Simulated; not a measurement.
We consider fcc Rh, described by PBE (PAW).

Numerical settings: plane-wave cutoff 520 eV, 30×30×30 k mesh, Fermi–Dirac smearing 0.056 eV (set by the program), no spin polarisation, scalar-relativistic PAW data made under PBE.

Computed at the level's own relaxed cell.

```
Rh
1.0
    0.00000     1.91494     1.91494
    1.91494     0.00000     1.91494
    1.91494     1.91494     0.00000
Rh
1
Direct
  0.00000   0.00000   0.00000
```

Task: Give the elastic tensor (Voigt notation, GPa, ions relaxed, in the Cartesian axes of the cell as printed).

Result: 
```
  412.0   179.3   179.3     0.0     0.0     0.0
  179.3   412.0   179.3     0.0     0.0     0.0
  179.3   179.3   412.0     0.0     0.0     0.0
    0.0     0.0     0.0   184.8     0.0     0.0
    0.0     0.0     0.0     0.0   184.8     0.0
    0.0     0.0     0.0     0.0     0.0   184.8
```

Measured, for comparison: elastic constant C11 413 GPa, elastic constant C12 194 GPa, elastic constant C44 184 GPa (temperature not stated, no zero-point or thermal correction; as tabulated in Mehl and Papaconstantopoulos (1996), arXiv:mtrl-th/9602003). Computed (rounded) less measured: elastic constant C11 -0.2 %, elastic constant C12 -8 %. The computed C44 is very slightly above the measured one.

Static lattice: no zero-point or thermal effects.
